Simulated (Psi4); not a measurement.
# A workflow on H2CO (formaldehyde)

Wanted: a structure relaxation (r2SCAN-3c/def2-mTZVPP), then the harmonic vibrations, then the energy (CCSD(T)/cc-pVTZ) of H2CO (formaldehyde). 

The results are computed with Psi4 1.11.

**What was measured.**

NIST CCCBDB quotes, for the gas: dipole moment 2.33 D.

The runs below are set against these values where they give the same quantity.

## Step 1: Starting point

The species is H2CO (4 atoms), meant as a singlet with charge 0. As SMILES, `C=O`. All atoms were displaced at random from a relaxed shape. The run starts from this shape.

Bond lengths: C1–O2 1.219 Å, C1–H3 1.133 Å, C1–H4 1.172 Å. Angles: O2–C1–H3 129.6°, O2–C1–H4 124.8°, H3–C1–H4 105.6°.

## Step 2: A structure relaxation at r2SCAN-3c/def2-mTZVPP (density fitting) (run 1)

Input file job.inp:

```
memory 1600 mb

molecule {
  C      0.090311     0.034021     0.085010
  O      0.812926     0.535450     0.929292
  H     -0.487486     0.527168    -0.755417
  H     -0.181380    -1.104454     0.027452
  units angstrom
}

set {
  geom_maxiter 60
}

E, wfn = optimize('r2scan-3c', return_wfn=True)
```

The run is started by

```bash
$ psi4 job.inp job.out -n 1
```

job.out:

```text
[...]
  Running in c1 symmetry.
[...]
  Nuclear repulsion =   30.621190920017195
[...]
  Multiplicity = 1
[...]
  Nalpha       = 8
  Nbeta        = 8
[...]
    Number of basis functions: 53
[...]
   @DF-RKS iter   1:  -114.33044294044765   -3.34546e-01   1.11466e-02 DIIS/ADIIS
[...]
   @DF-RKS iter   7:  -114.47861589719905   -2.25953e-12   5.63402e-09 DIIS
[...]
    Orbital Energies [Eh]
    ---------------------
    Doubly Occupied:
       1A    -18.972009     2A    -10.135157     3A     -1.030788
       4A     -0.604806     5A     -0.463199     6A     -0.419423
       7A     -0.379153     8A     -0.237862
[...]
  @DF-RKS Final Energy:  -114.47861589719905
   => Energetics <=
    Nuclear Repulsion Energy =             31.2916965212224945
    One-Electron Energy =                -217.5314392174216209
    Two-Electron Energy =                  86.4061991942027845
    DFT Exchange-Correlation Energy =     -14.6469464386503283
    Empirical Dispersion Energy =           0.0018740434476329
    VV10 Nonlocal Energy =                  0.0000000000000000
    Total Energy =                       -114.4786158971990488
[...]
 Multipole Moments:
 ------------------------------------------------------------------------------------
     Multipole            Electronic (a.u.)      Nuclear  (a.u.)        Total (a.u.)
 ------------------------------------------------------------------------------------
 L = 1.  Multiply by 2.5417464519 to convert [e a0] to [Debye]
 Dipole X            :          0.7868441           -1.3348992           -0.5480551
 Dipole Y            :          0.5677644           -0.9637061           -0.3959417
 Dipole Z            :          0.8862848           -1.5032971           -0.6170123
 Magnitude           :                                                    0.9153351
[...]
  -Total Gradient:
     Atom            X                  Y                   Z
    ------   -----------------  -----------------  -----------------
       1        0.000029082322    -0.000151164816     0.000138174605
       2        0.000107898656     0.000090826883     0.000097238237
       3        0.000054205225     0.000097345788     0.000025623249
       4        0.000096634430     0.000171143789     0.000063185149
[...]
    Final optimized geometry and variables:
    Molecular point group: c1
    Full point group: C1
    Geometry (in Angstrom), charge = 0, multiplicity = 1:
    C           -0.360159277440    -0.260074908377    -0.405418839029
    O            0.360042710354     0.259974661794     0.405331137992
    H           -0.868089248691     0.324962961054    -1.203455325984
    H           -0.557695025640    -1.354282123566    -0.402191313798
    Psi4 run time: 0:00:45.62
[...]
```

Standard output:

```text
Optimizer: Optimization complete!
```

It took 48 s on 1 thread of AMD EPYC 7R43 (Zen 3), shared host; peak memory 0.54 GiB.

Step by step:

```csv
step,energy from the first frame kept (eV),largest force (eV/Å)
0,0.0000,2.0607
1,-0.1507,0.8612
2,0.0659,2.4123
3,-0.0794,1.6501
4,-0.1605,0.2484
5,-0.1617,0.0106
```

After the run. Bond lengths: C1–O2 1.203 Å, C1–H3 1.112 Å, C1–H4 1.112 Å. Angles: O2–C1–H3 122.0°, O2–C1–H4 122.0°, H3–C1–H4 116.0°.

## Step 3: Vibrational wavenumbers at r2SCAN-3c/def2-mTZVPP (density fitting) (run 2)

Input file run.py:

```python
import psi4

psi4.set_memory('1600 MB')
psi4.set_num_threads(1)
psi4.core.set_output_file('output.dat', False)

geom = psi4.geometry("""
0 1
C      0.086760     0.019524     0.099417
O      0.806962     0.539574     0.910167
H     -0.421169     0.604562    -0.698620
H     -0.110775    -1.074683     0.102644
symmetry c1
""")

psi4.set_options({
    't': 600.0,
    'rotational_symmetry_number': 2,
})

energy_value = psi4.frequencies("R2SCAN-3C")
print(f'R2SCAN-3C energy: {energy_value:.10f} Eh')
```

The run is started by

```bash
$ python run.py
```

output.dat, shortened:

```text
[...]
  Running in c1 symmetry.
[...]
  Nuclear repulsion =   31.291693893692290
[...]
  Multiplicity = 1
[...]
  Nalpha       = 8
  Nbeta        = 8
[...]
    Number of basis functions: 53
[...]
   @DF-RKS iter   1:  -114.33408947290344   -2.93653e-01   1.13011e-02 ADIIS/DIIS
[...]
   @DF-RKS iter  10:  -114.47861480345965   -1.84741e-13   1.79777e-09 DIIS
[...]
    Orbital Energies [Eh]
    ---------------------
    Doubly Occupied:
       1A    -18.971988     2A    -10.135032     3A     -1.030768
       4A     -0.605002     5A     -0.463262     6A     -0.419441
       7A     -0.379140     8A     -0.237854
[...]
  @DF-RKS Final Energy:  -114.47861480345965
   => Energetics <=
    Nuclear Repulsion Energy =             31.2961343788489650
    One-Electron Energy =                -217.5398273779899796
    Two-Electron Energy =                  86.4106324465798394
    DFT Exchange-Correlation Energy =     -14.6474303955995406
    Empirical Dispersion Energy =           0.0018761447010676
    VV10 Nonlocal Energy =                  0.0000000000000000
    Total Energy =                       -114.4786148034596494
[...]
 Multipole Moments:
[...]
  -Total Gradient:
     Atom            X                  Y                   Z
    ------   -----------------  -----------------  -----------------
       1       -0.000162584300     0.000079097641    -0.000164439257
       2        0.000046327540     0.000223746174    -0.000013947360
       3        0.000411431156    -0.000299943008     0.000582154167
       4       -0.000007009931     0.000204898423    -0.000079014496
[...]
  ==> Harmonic Vibrational Analysis <==
[...]
  Freq [cm^-1]                1192.5387           1266.8687           1535.9661
[...]
  IR activ [km/mol]             5.3214             11.2727              9.8932
[...]
  Freq [cm^-1]                1810.0146           2859.2722           2910.8791
[...]
  IR activ [km/mol]            101.3327            68.6314             121.5866
[...]
  Total E_0, Enthalpy at 0 [K]                                                         -114.45224488 [Eh]
[...]
  Total H, Enthalpy at  600.00 [K]                                                     -114.44370824 [Eh]
[...]
  Total G, Gibbs energy at  600.00 [K]                                                 -114.50010856 [Eh]
[...]
```

On the terminal:

```text
R2SCAN-3C energy: -114.4786158973 Eh
```

Wall time 2.7 min (1 thread of AMD EPYC 7R43 (Zen 3), shared host); peak memory 0.54 GiB.

## Step 4: The energy at CCSD(T)/cc-pVTZ (run 3)

Input file job.dat:

```
memory 1600 mb

molecule molecule1 {
  0 1
  C
  O 1 1.202688
  H 1 1.112261 2 121.98467
  H 1 1.111899 3 116.01294 2 -179.97942
  units angstrom
  symmetry c1
}

set globals {
  basis cc-pVTZ
  reference rhf
  scf_type pk
  freeze_core true
}

e, wfn = energy('ccsd(t)', return_wfn=True)
```

The run is started by

```bash
$ psi4 -i job.dat -o job.out -n 1
```

job.out:

```text
[...]
  Running in c1 symmetry.
[...]
  Nuclear repulsion =   31.291694250418967
[...]
  Multiplicity = 1
[...]
  Nalpha       = 8
  Nbeta        = 8
[...]
    Number of basis functions: 88
[...]
   @RHF iter   1:  -113.85044705303353   -7.05235e-01   4.33671e-03 DIIS/ADIIS
[...]
   @RHF iter  11:  -113.91155158470072   -1.44951e-12   1.41164e-09 DIIS
[...]
    Orbital Energies [Eh]
    ---------------------
    Doubly Occupied:
       1A    -20.575081     2A    -11.341317     3A     -1.406479
       4A     -0.865661     5A     -0.690873     6A     -0.651190
       7A     -0.536637     8A     -0.440247
[...]
  @RHF Final Energy:  -113.91155158470072
   => Energetics <=
    Nuclear Repulsion Energy =             31.2916942504189670
    One-Electron Energy =                -217.3915184116044941
    Two-Electron Energy =                  72.1882725764848061
    Total Energy =                       -113.9115515847007174
[...]
 Multipole Moments:
 ------------------------------------------------------------------------------------
     Multipole            Electronic (a.u.)      Nuclear  (a.u.)        Total (a.u.)
 ------------------------------------------------------------------------------------
 L = 1.  Multiply by 2.5417464519 to convert [e a0] to [Debye]
 Dipole X            :         -0.0002552            0.0003138            0.0000586
 Dipole Y            :         -0.0005734            0.0004278           -0.0001456
 Dipole Z            :          1.1419784           -2.2294812           -1.0875028
 Magnitude           :                                                    1.0875028
[...]
      * MP2 total energy                      = -114.306979481827838
[...]
      * CCSD total energy                     = -114.317165132987185
[...]
      * CCSD(T) total energy                  = -114.333731752370653
[...]
```

Wall time 34 s (1 thread of AMD EPYC 7R43 (Zen 3), shared host); peak memory 0.84 GiB.

## Step 5: Results

| quantity | value |
| --- | --- |
| run 1, r2SCAN-3c/def2-mTZVPP: total energy at the end | -114.47862 Eh |
| run 1, r2SCAN-3c/def2-mTZVPP: dipole moment | 2.33 D |
| run 1, r2SCAN-3c/def2-mTZVPP: HOMO energy | -6.47 eV |
| run 1, r2SCAN-3c/def2-mTZVPP: LUMO energy | -2.26 eV |
| run 1, r2SCAN-3c/def2-mTZVPP: HOMO–LUMO gap | 4.21 eV |
| run 2, r2SCAN-3c/def2-mTZVPP: lowest harmonic wavenumber | 1193 cm⁻¹ |
| run 2, r2SCAN-3c/def2-mTZVPP: highest harmonic wavenumber | 2911 cm⁻¹ |
| run 2, r2SCAN-3c/def2-mTZVPP: zero-point energy | 69.2 kJ/mol |
| run 2, r2SCAN-3c/def2-mTZVPP: ideal-gas entropy at 600 K (symmetry number 2 as used) | 59.0 cal/(mol K) |
| run 3, CCSD(T)/cc-pVTZ: total energy | -114.33373 Eh |
| run 3, CCSD(T)/cc-pVTZ: HOMO energy (Hartree–Fock orbitals) | -11.98 eV |
| run 3, CCSD(T)/cc-pVTZ: LUMO energy (Hartree–Fock orbitals) | 3.26 eV |
| run 3, CCSD(T)/cc-pVTZ: HOMO–LUMO gap (Hartree–Fock orbitals) | 15.24 eV |
| run 3, CCSD(T)/cc-pVTZ: correlation energy (2 core orbitals frozen) | -422.2 mEh |
| run 3, CCSD(T)/cc-pVTZ: (T) correction | -16.57 mEh |
| run 3, CCSD(T)/cc-pVTZ: T1 diagnostic | 0.015 |

In words: The optimisation (run 1, r2SCAN-3c/def2-mTZVPP) took 6 steps and changed the energy by -0.162 eV. At r2SCAN-3c/def2-mTZVPP: Experiment gives 2.33 D for the dipole moment (NIST CCCBDB), so the computed value is within 0.01 D. All 6 modes (run 2, r2SCAN-3c/def2-mTZVPP) are real, so the shape is a minimum at this level. The triples (run 3, CCSD(T)/cc-pVTZ) make up 3.9 % of the correlation energy.
